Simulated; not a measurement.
**Question.** PbF2 (fluorite, Fm-3m) is relaxed with the unnamed program at the PBE level (PAW). What lattice parameters of the conventional cell result?

**Answer.** a = 6.001 Å.

**Question.** Is it a metal or does it have a gap at this level?

**Answer.** A gap of 4.42 eV, indirect.

Measured, for comparison: a (Å) 5.940 [temperature not stated; as given in E. Cadelano, G. Cappellini, The European Physical Journal B (2011), arXiv:1107.5962] against 6.001. The calculation is for a static lattice.

The cell was relaxed with PBE under the symmetry of its start. Spin–orbit coupling is left out wherever it is not named.

Potentials: the later of the program's two PAW sets.
